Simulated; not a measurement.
# CHAl+ (doublet): trial inputs and their diagnosis

3 inputs are run for CHAl+ (doublet) as typed; the log has to tell whether the result can be used and what must change.

Method: the settings change from run to run; program: unnamed code, Gaussian basis.

14 further runs of the same task are left out: 1 for a known fault of the program, 2 that didn't finish, 11 set aside as unsound or not needed.

**1. What is computed**

The geometry is a PBE0/def2-TZVP stationary point (not a proven minimum) of the parent state, kept for this charge and spin.

3 atoms, charge 1, spin multiplicity 2.

Atoms are counted from 1 here; the program's logs count them from 0.

Bond lengths: Al1–C2 1.850 Å, C2–H3 1.096 Å. Angles: Al1–C2–H3 134.6°.

**2. Try 1**

in.yaml reads:

```yaml
crystal:
  periodic: [false, false, false]
  atoms:
    - {symbol: Al, position_ang: [0.000000, 0.033682, 0.621048]}
    - {symbol: C, position_ang: [0.000000, -0.124908, -1.222629]}
    - {symbol: H, position_ang: [0.000000, 0.586788, -2.055880]}
basis:
  gaussian: {orbitals: "6-31G*", fitting: {mean_field: def2-universal-jkfit}}
total_charge: 1
magnetization: {spin_polarized: false, initial_magnetization: 1}
hamiltonian: {pseudopotentials: {relativity: scalar}}
correlation: {method: full_ci, electrons: valence}
accuracy: high
```

On the command line:

```sh
$ dft run in.yaml --threads 1 --pin off --events-out ev --progress --plain --max-ram 2393MiB
```

Output:

```text
Error: YAML parse error: error: line 12 column 23: unknown variant `full_ci`, expected one of mp2, rpa, ccsd, ccsd_t, bccd, bccd_t, ccsdt, ccsdt_q, ccsdt_q_b, ccsdtq, fci, sc_nevpt2, fic_nevpt4_sd, fic_mrcisd_q, fic_mrcisd_q_relaxed
  --> <input>:12:23
   |
10 | magnetization: {spin_polarized: false, initial_magnetization: 1}
11 | hamiltonian: {pseudopotentials: {relativity: scalar}}
12 | correlation: {method: full_ci, electrons: valence}
   |                       ^ unknown variant `full_ci`, expected one of mp2, rpa, ccsd, ccsd_t, bccd, bccd_t, ccsdt, ccsdt_q, ccsdt_q_b, ccsdtq, fci, sc_nevpt2, fic_nevpt4_sd, fic_mrcisd_q, fic_mrcisd_q_relaxed
13 | accuracy: high
   |
```

Wall time 0.03 s (1 thread of Arm Neoverse V1, shared host).

Diagnosis: The run was refused. The method's name isn't one that the program knows. Cure: name one from the list in the message.

**3. Try 2**

in.yaml reads:

```yaml
crystal:
  periodic: [false, false, false]
  atoms:
    - {symbol: Al, position_ang: [0.000000, 0.033682, 0.621048]}
    - {symbol: C, position_ang: [0.000000, -0.124908, -1.222629]}
    - {symbol: H, position_ang: [0.000000, 0.586788, -2.055880]}
basis:
  gaussian: {orbitals: aug-cc-pVDZ, fitting: {mean_field: def2-universal-jkfit}}
total_charge: 1
magnetization: {spin_polarized: false, initial_magnetization: 1}
correlation: {method: sc_nevpt2, electrons: all, active_space: {window: {electrons: 3, orbitals: 3}, places: [1, 2]}}
accuracy: high
```

Launched as before.

Output:

```text
Error: invalid value for `correlation.active_space`: name one of window, places and ras
```

It took 0.03 s on 1 thread of Arm Neoverse V1, shared host.

What is wrong: The run was refused. The active space is defined twice. To mend it, keep one definition.

**4. Try 3**

in.yaml reads:

```yaml
crystal:
  periodic: [false, false, false]
  atoms:
    - {symbol: Al, position_ang: [0.000000, 0.033682, 0.621048]}
    - {symbol: C, position_ang: [0.000000, -0.124908, -1.222629]}
    - {symbol: H, position_ang: [0.000000, 0.586788, -2.055880]}
basis:
  gaussian: {orbitals: "6-31G*"}
total_charge: 1
magnetization: {spin_polarized: false, initial_magnetization: 1}
correlation: {method: sc_nevpt2, electrons: outside_noble_gas, active_space: {window: {electrons: 7, orbitals: 2}}}
accuracy: high
```

The command is unchanged.

Output:

```text
Functional definition: HF
  name "HF"
  cite "Fock, Z. Phys. 61, 126 (1930) doi:10.1007/BF01340294"
  parent pbe
  exchange = exact_x
  correlation = 0
670 factors; integrals over basis functions are off by at most 3.3e-9 eV
mean field evaluation 1: about -7609.2564 eV, gradient 4.0e1 eV
mean field evaluation 2: about -7609.2852 eV, gradient 4.0e1 eV
mean field evaluation 4: about -7616.0570 eV, gradient 8.3e0 eV
mean field evaluation 8: about -7616.5817 eV, gradient 6.3e-1 eV
mean field evaluation 16: about -7616.6040 eV, gradient 3.8e-7 eV
mean field evaluation 32: about -7604.1524 eV, gradient 2.9e1 eV
mean field evaluation 64: about -7615.7490 eV, gradient 4.0e0 eV
mean field evaluation 96: about -7615.8653 eV, gradient 1.3e-1 eV
mean field evaluation 128: about -7615.9273 eV, gradient 8.1e-1 eV
mean field evaluation 160: about -7615.8682 eV, gradient 7.2e-6 eV
mean field evaluation 192: about -7615.8502 eV, gradient 8.5e-1 eV
mean field -7616.83948195 eV, -279.9136880826 hartree, gradient 1.4e-8 eV, S^2 0.750000; 10 other end points of the search recorded, 0 dependent functions left out
reference -7616.83948195 eV, -279.9136880826 hartree; 10, 9 occupied and 26, 27 virtual orbitals, 670 factors
Error: 7 electrons in 2 orbitals form no window around the highest filled level of the reference
```

It took 1.2 s on 1 thread of Arm Neoverse V1, shared host.

Diagnosis: The run stopped with an error. The active window can't be built from these electrons and orbitals. Cure: choose counts that fit the spin, the electrons and the basis.

**5. How the runs ended**

```csv
try,level,ended,cause,time
1,'full_ci'/6-31G*,refused,the method's name isn't one that the program knows,0.03 s
2,"NEVPT2(3,3)/aug-cc-pVDZ",refused,the active space is defined twice,0.03 s
3,"NEVPT2(7,2)/6-31G*",stopped by an error,the active window can't be built from these electrons and orbitals,1.2 s
```

2 refused, 1 stopped by an error.
